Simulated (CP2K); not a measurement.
**PBE/DZVP-MOLOPT-SR-GTH (core potential) run of OCS (carbonyl sulfide)**

What is the vertical ionisation energy of OCS (carbonyl sulfide) at PBE/DZVP-MOLOPT-SR-GTH (core potential)? 

Program for the calculation: CP2K 2026.2.

4 further runs of the same task are left out: 3 that didn't finish, 1 set aside as unsound or not needed.

**What was measured.**

NIST CCCBDB quotes, for the gas: dipole moment 0.71 D.

The runs below are set against these values where they give the same quantity.

### 1 The system as given

OCS: 3 atoms, total charge 0, spin state singlet. SMILES: `O=C=S`. The shape is that of a PBE0-D4/def2-TZVP optimisation.

Bond lengths: O1–C2 1.152 Å, C2–S3 1.558 Å. Angles: O1–C2–S3 180.0°.

### 2 A single-point energy at PBE/DZVP-MOLOPT-SR-GTH (core potential)

The input, run.inp:

```
&FORCE_EVAL
   METHOD QUICKSTEP
   &DFT
      BASIS_SET_FILE_NAME BASIS_MOLOPT
      POTENTIAL_FILE_NAME GTH_POTENTIALS
      &QS
         METHOD GPW
         EPS_DEFAULT 1.0E-10
      &END QS
      &MGRID
         CUTOFF 400
         REL_CUTOFF 50
         NGRIDS 4
      &END MGRID
      &POISSON
         PERIODIC NONE
         POISSON_SOLVER MULTIPOLE
      &END POISSON
      &SCF
         SCF_GUESS ATOMIC
         EPS_SCF 1.0E-06
         MAX_SCF 100
         ADDED_MOS 5
         &DIAGONALIZATION
            ALGORITHM STANDARD
         &END DIAGONALIZATION
         &MIXING
            METHOD DIRECT_P_MIXING
            ALPHA 0.4
         &END MIXING
      &END SCF
      &XC
         &XC_FUNCTIONAL PBE
         &END XC_FUNCTIONAL
      &END XC
      &PRINT
         &MOMENTS
            PERIODIC F
            REFERENCE COM
            MAX_MOMENT 1
         &END MOMENTS
         &MO ON
            ENERGIES T
            OCCUPATION_NUMBERS T
            NDIGITS 6
            &EACH
               QS_SCF 0
            &END EACH
            ADD_LAST NUMERIC
         &END MO
         &HIRSHFELD OFF
         &END HIRSHFELD
      &END PRINT
   &END DFT
   &SUBSYS
      &CELL
         ABC 8.9 8.4 8.2
         PERIODIC NONE
      &END CELL
      &COORD
         O      0.921990     0.684410     0.582150
         C      0.096740     0.071800     0.061080
         S     -1.018720    -0.756210    -0.643230
      &END COORD
      &TOPOLOGY
         &CENTER_COORDINATES
         &END CENTER_COORDINATES
      &END TOPOLOGY
      &KIND O
         BASIS_SET DZVP-MOLOPT-SR-GTH-q6
         POTENTIAL GTH-PBE-q6
      &END KIND
      &KIND C
         BASIS_SET DZVP-MOLOPT-SR-GTH-q4
         POTENTIAL GTH-PBE-q4
      &END KIND
      &KIND S
         BASIS_SET DZVP-MOLOPT-SR-GTH-q6
         POTENTIAL GTH-PBE-q6
      &END KIND
   &END SUBSYS
&END FORCE_EVAL

&GLOBAL
   PROJECT_NAME run
   RUN_TYPE ENERGY
   PRINT_LEVEL MEDIUM
&END GLOBAL
```

Started as:

```bash
$ OMP_NUM_THREADS=1 cp2k.psmp -i run.inp -o run.out
```

Standard output, cut to the lines that bear on the results:

```text
CP2K| version string:                                       CP2K version 2026.2
[...]
 GLOBAL| Method name                                                        CP2K
[...]
 GLOBAL| Run type                                                         ENERGY
[...]
 DFT| Spin restricted Kohn-Sham (RKS) calculation                            RKS
 DFT| Multiplicity                                                             1
[...]
 DFT| Charge                                                                   0
[...]
 FUNCTIONAL| PBE:
 QS| Method:                                                                 GPW
[...]
 QS| Density cutoff [a.u.]:                                                200.0
[...]
 QS| Relative density cutoff [a.u.]:                                        25.0
[...]
                             - Atoms:                                          3
[...]
                             - Spherical basis functions:                     39
[...]
 Number of electrons:                                                         16
[...]
     1 P_Mix/Diag. 0.40E+00    0.7     0.94466756       -31.7450562586 -3.17E+01
[...]
    14 DIIS/Diag.  0.99E-06    0.7     0.00000073       -31.9172423872 -6.68E-11
  *** SCF run converged in    14 steps ***
[...]
  Overlap energy of the core charge distribution:               0.00000242412867
  Self energy of the core charge distribution:                -79.04076858638221
  Core Hamiltonian energy:                                     21.37899724819834
  Hartree energy:                                              33.15445522916718
  Exchange-correlation energy:                                 -7.40992870235301
  Total energy:                                               -31.91724238724103
[...]
                     Mulliken Population Analysis
 #  Atom  Element  Kind  Atomic population                           Net charge
       1     O        1          6.228040                             -0.228040
       2     C        2          3.770509                              0.229491
       3     S        3          6.001451                             -0.001451
 # Total charge                             16.000000                  0.000000
[...]
  Dipole moment [Debye]
    X= -0.7075841E+00 Y= -0.5253786E+00 Z= -0.4466978E+00  Total=      0.9880470
 ENERGY| Total FORCE_EVAL ( QS ) energy [hartree]            -31.917242387241032
[...]
```

Wall time 11 s (1 thread of Arm Neoverse V1, shared host); peak memory 0.54 GiB.

### 3 The doublet cation at the same level

The input, gas.inp:

```
&GLOBAL
    PROJECT_NAME gas
    RUN_TYPE ENERGY
    PRINT_LEVEL MEDIUM
&END GLOBAL

&FORCE_EVAL
    METHOD QS
    &DFT
        BASIS_SET_FILE_NAME BASIS_MOLOPT
        POTENTIAL_FILE_NAME GTH_POTENTIALS
        CHARGE 1
        MULTIPLICITY 2
        UNRESTRICTED_KOHN_SHAM T
        &QS
            METHOD GPW
            EPS_DEFAULT 1.0E-10
        &END QS
        &MGRID
            CUTOFF 400
            REL_CUTOFF 50
            NGRIDS 4
        &END MGRID
        &POISSON
            PERIODIC NONE
            POISSON_SOLVER MULTIPOLE
        &END POISSON
        &SCF
            SCF_GUESS ATOMIC
            EPS_SCF 1.0E-06
            MAX_SCF 50
            &OT ON
                MINIMIZER DIIS
                PRECONDITIONER FULL_ALL
            &END OT
            &OUTER_SCF
                EPS_SCF 1.0E-06
                MAX_SCF 8
            &END OUTER_SCF
        &END SCF
        &XC
            &XC_FUNCTIONAL PBE
            &END XC_FUNCTIONAL
        &END XC
        # extra output
        &PRINT
            &MOMENTS
                PERIODIC F
                REFERENCE COM
                MAX_MOMENT 1
            &END MOMENTS
            &MO_CUBES
                NLUMO 1
                NHOMO -1
                WRITE_CUBE F
            &END MO_CUBES
            &HIRSHFELD OFF
            &END HIRSHFELD
        &END PRINT
    &END DFT
    &SUBSYS
        &CELL
            ABC [angstrom] 8.9 8.4 8.2
            PERIODIC NONE
        &END CELL
        &COORD
            UNIT bohr
            O      1.7423086     1.2933475     1.1001041
            C      0.1828121     0.1356823     0.1154245
            S     -1.9251018    -1.4290298    -1.2155285
        &END COORD
        &TOPOLOGY
            &CENTER_COORDINATES
            &END CENTER_COORDINATES
        &END TOPOLOGY
        &KIND O
            BASIS_SET DZVP-MOLOPT-SR-GTH-q6
            POTENTIAL GTH-PBE-q6
        &END KIND
        &KIND C
            BASIS_SET DZVP-MOLOPT-SR-GTH-q4
            POTENTIAL GTH-PBE-q4
        &END KIND
        &KIND S
            BASIS_SET DZVP-MOLOPT-SR-GTH-q6
            POTENTIAL GTH-PBE-q6
        &END KIND
    &END SUBSYS
&END FORCE_EVAL
```

Started as:

```bash
$ OMP_NUM_THREADS=1 cp2k.psmp -i gas.inp > gas.out 2>&1
```

Standard output, cut to the lines that bear on the results:

```text
CP2K| version string:                                       CP2K version 2026.2
[...]
 GLOBAL| Method name                                                        CP2K
[...]
 GLOBAL| Run type                                                         ENERGY
[...]
 DFT| Spin unrestricted (spin-polarized) Kohn-Sham calculation               UKS
 DFT| Multiplicity                                                             2
[...]
 DFT| Charge                                                                   1
[...]
 FUNCTIONAL| PBE:
 QS| Method:                                                                 GPW
[...]
 QS| Density cutoff [a.u.]:                                                200.0
[...]
 QS| Relative density cutoff [a.u.]:                                        25.0
[...]
                             - Atoms:                                          3
[...]
                             - Spherical basis functions:                     39
[...]
 Number of electrons:                                                          8
[...]
     1 OT DIIS     0.15E+00    1.1     0.16266785       -29.8540037902 -2.99E+01
[...]
    18 OT DIIS     0.15E+00    1.2     0.00000088       -31.5094607085 -1.01E-07
  *** SCF run converged in    18 steps ***
[...]
  Overlap energy of the core charge distribution:               0.00000242412753
  Self energy of the core charge distribution:                -79.04076858638221
  Core Hamiltonian energy:                                     20.95768085011419
  Hartree energy:                                              33.63829398899629
  Exchange-correlation energy:                                 -7.06466938535628
  Total energy:                                               -31.50946070850049
[...]
                     Mulliken Population Analysis
 #  Atom  Element  Kind  Atomic population (alpha,beta) Net charge  Spin moment
       1     O        1         3.122349     2.853374     0.024277     0.268975
       2     C        2         1.797697     1.842644     0.359659    -0.044947
       3     S        3         3.079954     2.303982     0.616063     0.775972
 # Total charge and spin        8.000000     7.000000     1.000000     1.000000
[...]
  Dipole moment [Debye]
    X= -0.1317668E+01 Y= -0.9782246E+00 Z= -0.8319871E+00  Total=      1.8399388
[...]
 HOMO - LUMO gap [eV] :    0.367581
 ENERGY| Total FORCE_EVAL ( QS ) energy [hartree]            -31.509460708500495
[...]
```

Wall time 82 s (1 thread of Arm Neoverse V1, shared host); peak memory 0.67 GiB.

### 4 Summary of results

Level: PBE/DZVP-MOLOPT-SR-GTH (core potential).

```
                                          quantity         value
                         singlet OCS: total energy  -31.91724 Eh
                        singlet OCS: dipole moment        0.99 D
                          singlet OCS: HOMO energy      -7.22 eV
                          singlet OCS: LUMO energy      -1.56 eV
                        singlet OCS: HOMO–LUMO gap       5.66 eV
                      doublet cation: total energy  -31.50946 Eh
doublet cation: HOMO energy (highest over α and β)     -15.26 eV
 doublet cation: LUMO energy (lowest over α and β)     -14.89 eV
                              doublet cation: ⟨S²⟩         0.759
vertical ionisation energy (to the doublet cation)     11.096 eV
```

What this shows: The vertical ionisation energy comes to 11.10 eV (1071 kJ/mol). The negative HOMO energy of the first species, 7.22 eV, lies 3.88 eV below that difference. At PBE/DZVP-MOLOPT-SR-GTH: Experiment gives 0.71 D for the dipole moment (NIST CCCBDB), so the computed value is 0.28 D (39 %) too high.
